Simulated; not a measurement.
Question: MgF₂ (rutile, P4_2/mnm) is relaxed with PBEsol in a plane-wave PAW code. What lattice parameters of the conventional cell result?

Answer: a = 4.639 Å, c = 3.062 Å.

Question: Give the free coordinates with the occupied sites.

Answer: In one choice of origin and axes:

```tsv
atom	site	symmetry	x	y	z
Mg	2a	m.mm	0.0000	0.0000	0.0000
F	4f	m.2m	0.3034	0.3034	0.0000
```

Question: Is it a metal or does it have a gap at this level?

Answer: A gap of 6.89 eV, direct.

Measured, for comparison: gap (eV) 12.40 [temperature not stated; as given in Andrés Aguado, Andrés Ayuela, José M. López et al., Journal of the Physical Society of Japan (1999), arXiv:cond-mat/9901145] against 6.89. The calculation is for a static lattice.

The PBEsol relaxation kept the symmetry of its start.

Potentials: the later of the program's two PAW sets.
